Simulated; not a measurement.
With DFT-PBE with PAW potentials, Ni in the fcc (Cu type) structure (Fm-3m) relaxes to a = 3.519 Å. Ni has 12 nearest neighbours from 2.49 Å (cuboctahedral).

Electronic character: metallic (no gap). The magnetic state found is ferromagnetic.

Measured, for comparison: a (Å) 3.508 [static lattice; 0 K; as given in Daniel Mejia-Rodriguez, S. B. Trickey, Physical review. B. (2018), arXiv:1807.09216] against 3.519. The calculation is for a static lattice.

The cell was relaxed with PBE under the symmetry of its start. Magnetic state: ferromagnetic, chosen from 3 collinear starts compared on coarse meshes (ties went to the first, and starts can fall back to one state), not a proven ground state. Textbook magnetic order: ferromagnetic.

Potentials: the later of the program's two PAW sets.
